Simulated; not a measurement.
Q: BaF2 (fluorite, Fm-3m) is relaxed with the unnamed program at the r²SCAN level (PAW). What lattice parameters of the conventional cell result?

A: a = 6.195 Å.

Q: Is it a metal or does it have a gap at this level?

A: A gap of 7.41 eV, indirect.

Measured, for comparison: gap (eV) 10.50 [temperature not stated; as given in Andrés Aguado, Andrés Ayuela, José M. López et al., Journal of the Physical Society of Japan (1999), arXiv:cond-mat/9901145] against 7.41. The calculation is for a static lattice.

The cell was relaxed with r²SCAN under the symmetry of its start. Scalar-relativistic: spin–orbit coupling is off unless named, which matters more the heavier the elements.

Potentials: the later of the program's two PAW sets.
